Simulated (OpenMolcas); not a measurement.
# C2H5N (N-methylmethanimine): KT3/def2-TZVPD (RICD fitting)

Aim: the vertical ionisation energy of C2H5N (N-methylmethanimine) at KT3/def2-TZVPD (RICD fitting), from 2 runs. 

The calculation is run with OpenMolcas 26.06.

9 further runs of the same task are left out: 9 set aside as unsound or not needed.

**What was measured.**

From NIST CCCBDB, for the gas: dipole moment 1.53 D.

The runs below are set against these values where they give the same quantity.

### 1 Starting point

The species is C2H5N (8 atoms), meant as a singlet with charge 0. As SMILES, `C=NC`. The coordinates come from a PBE0-D4/def2-TZVP relaxation.

Bond lengths: C1–N2 1.257 Å, N2–C3 1.439 Å, C1–H4 1.100 Å, C1–H5 1.090 Å, C3–H6 1.100 Å, C3–H7 1.093 Å, C3–H8 1.093 Å. Angles: C1–N2–C3 117.9°, N2–C1–H4 123.2°, N2–C1–H5 119.4°, N2–C3–H6 113.7°, N2–C3–H7 109.0°, N2–C3–H8 109.1°, H4–C1–H5 117.3°, H6–C3–H7 109.1°, H6–C3–H8 109.1°, H7–C3–H8 106.7°.

### 2 A single-point energy at KT3/def2-TZVPD (RICD fitting)

The input, coord.xyz:

```xyz
8

C     -0.710300     0.748600    -0.789300
N      0.446000     0.313400    -0.558400
C      0.623700    -0.564000     0.568100
H     -1.585200     0.492200    -0.173900
H     -0.872600     1.413800    -1.636900
H     -0.302900    -0.759200     1.127700
H      1.036200    -1.514100     0.218000
H      1.365100    -0.130600     1.244700
```

The input, job.input:

```
* C2H5N Kohn-Sham DFT
&GATEWAY
BasLib=$CurrDir
Coord=coord.xyz
Basis=def2-TZVPD
Group=NoSym
RICD
&SEWARD
&SCF
KSDFT=KT3
Thresholds=1e-06 0.001 0.001 0.01
PrOrbitals=1 1
```

The basis set def2-TZVPD is read from a file made from the Basis Set Exchange's data (not shown).

On the command line:

```
export MOLCAS_MEM=1860
pymolcas job.input > job.log
```

The log of the run (excerpt; [...] marks lines left out):

```text
--- Start Module: gateway ---
[...]
--- Stop Module: gateway /rc=_RC_ALL_IS_WELL_ ---
--- Start Module: seward ---
[...]
      Basis functions          156
--- Stop Module: seward /rc=_RC_ALL_IS_WELL_ ---
[...]
--- Start Module: scf ---
[...]
       Convergence after  11 Iterations
[...]
::    Total KS-DFT energy                            -136.0992665247
[...]
      Total spin, S                                     0.0000000000
[...]
      Total electronic charge=   24.000000
      Total            charge=   -0.000000
[...]
      Dipole Moment (debye):
      Origin of the operator (angstrom)=    0.1125    0.1418   -0.2251
                   X= -1.1167E+00               Y= -3.0060E-01               Z=  7.4481E-01           Total=  1.3756E+00
      Quadrupole Moment (debye*angstrom):
[...]
--- Stop Module: scf /rc=_RC_ALL_IS_WELL_ ---
[...]
```

It took 16 s on 1 thread of Arm Neoverse V1, shared host; peak memory 0.19 GiB.

### 3 The doublet cation at the same level

coord.xyz is that of step 2.

The input, job.inp:

```
&GATEWAY
  BasLib=$CurrDir
  Coord=coord.xyz
  Basis=def2-TZVPD
  Group=NoSym
  RICD

&SEWARD

&SCF
  UHF
  Charge=1
  Spin=2
  KSDFT=KT3
  Thresholds=1e-06 0.001 0.001 0.01
  PrOrbitals=1 1
```

The basis set def2-TZVPD is read from a file made from the Basis Set Exchange's data (not shown).

On the command line:

```
export MOLCAS_MEM=1860
pymolcas job.inp > job.log
```

The log of the run (excerpt; [...] marks lines left out):

```text
--- Start Module: gateway ---
[...]
--- Stop Module: gateway /rc=_RC_ALL_IS_WELL_ ---
--- Start Module: seward ---
[...]
      Basis functions          156
--- Stop Module: seward /rc=_RC_ALL_IS_WELL_ ---
[...]
--- Start Module: scf ---
[...]
       Convergence after  16 Iterations
[...]
::    Total KS-DFT energy                            -135.7423076520
[...]
      Total spin, S                                     0.5072372761
[...]
      Total electronic charge=   23.000000
      Total            charge=    1.000000
[...]
      Dipole Moment (debye):
      Origin of the operator (angstrom)=    0.1125    0.1418   -0.2251
                   X= -1.5533E+00               Y=  1.3210E-01               Z=  2.9859E-01           Total=  1.5873E+00
      Center of Charge (angstrom)
[...]
--- Stop Module: scf /rc=_RC_ALL_IS_WELL_ ---
[...]
```

Wall time 32 s (1 thread of Arm Neoverse V1, shared host); peak memory 0.19 GiB.

### 4 What came out

At KT3/def2-TZVPD (RICD fitting):

```
                                          quantity          value
                       singlet C2H5N: total energy  -136.09927 Eh
                      singlet C2H5N: dipole moment         1.38 D
                        singlet C2H5N: HOMO energy       -6.11 eV
                        singlet C2H5N: LUMO energy       -1.43 eV
                      singlet C2H5N: HOMO–LUMO gap        4.69 eV
                      doublet cation: total energy  -135.74231 Eh
doublet cation: HOMO energy (highest over α and β)      -14.90 eV
 doublet cation: LUMO energy (lowest over α and β)      -13.22 eV
                              doublet cation: ⟨S²⟩          0.765
vertical ionisation energy (to the doublet cation)       9.713 eV
```

What this shows: The vertical ionisation energy comes to 9.71 eV (224 kcal/mol). The negative HOMO energy of the first species, 6.11 eV, lies 3.60 eV below that difference. At KT3/def2-TZVPD: Experiment gives 1.53 D for the dipole moment (NIST CCCBDB), so the computed value is 0.15 D (10 %) too low.
